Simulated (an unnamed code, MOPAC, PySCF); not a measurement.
**Diamond, band gap**

Reference value: 5.48 eV (measured, low temperature, zero-point motion not removed; as tabulated in arXiv:1206.3780).

**Question.** What do PM3 semi-empirical Hartree-Fock (MOPAC), LDA, BLYP, PBE, PBEsol, rVV10, r²SCAN+rVV10, HSE06, r²SCANh, Hartree–Fock, evGW@PBE, QSGW@PBE give, and how far is each from the reference?

**Answer.** 
```
level (code)                                   value (eV)  cell (Å³/atom)  difference (eV)
---------------------------------------  ----------------  --------------  ---------------
PM3 semi-empirical Hartree-Fock (MOPAC)             10.60            5.67            +5.12
LDA (unnamed code)                              4.10 (indirect)            5.67            -1.38
BLYP (unnamed code)                             4.44 (indirect)            5.67            -1.04
PBE (unnamed code)                              4.14 (indirect)            5.67            -1.34
PBEsol (unnamed code)                           4.01 (indirect)            5.67            -1.47
rVV10 (unnamed code)                                       4.29            5.76            -1.19
r²SCAN+rVV10 (unnamed code)                                4.34            5.63            -1.14
HSE06 (unnamed code)                            5.29 (indirect)            5.67            -0.19
r²SCANh (unnamed code)                          5.05 (indirect)            5.67            -0.43
Hartree–Fock (unnamed code)                    12.56 (indirect)            5.67            +7.08
evGW@PBE (PySCF)                               5.85 ± 0.2            5.67            +0.37
QSGW@PBE (PySCF)                               5.96 ± 0.2            5.67            +0.48
```

Leaving aside PM3 semi-empirical Hartree-Fock (MOPAC) (doubt noted below): Once the reference is moved by up to 0.38 eV (a margin picked here for doubts on the reference and the settings, and for temperature and zero-point motion) and values within 0.03 eV count as equal, the nearest can be HSE06 (-0.19 eV), evGW@PBE (+0.37 eV) or r²SCANh (-0.43 eV). Farthest off among them: Hartree–Fock (+7.08 eV).

Semilocal Kohn–Sham gaps run low as a rule, and all computed gaps are for a static lattice, while measured ones hold electron–phonon shifts unless said otherwise.  A ± on a computed value is a rough bar: the spread of its extrapolation, a floor set from checks against published values, or a statistical error. PM3 semi-empirical Hartree-Fock (MOPAC), rVV10, r²SCAN+rVV10: the gap is read on the k mesh or supercell of the run alone and can be too large. PM3 semi-empirical Hartree-Fock (MOPAC): the method was fitted mainly to molecules. PM3 semi-empirical Hartree-Fock (MOPAC): gaps of these semi-empirical methods are Hartree–Fock-like level differences, and their formation enthalpies are fitted 298 K values. Values are at the measured cell; rVV10 at the level's own relaxed cell; r²SCAN+rVV10 at the level's own relaxed cell. Cutoffs and k meshes differ between the levels. The unnamed code's density-functional and Hartree–Fock values are scalar-relativistic unless marked +SOC, with PAW data made under PBE.

Differences are worked out from the printed values.

The unnamed code is a quantum-chemistry and plane-wave program.
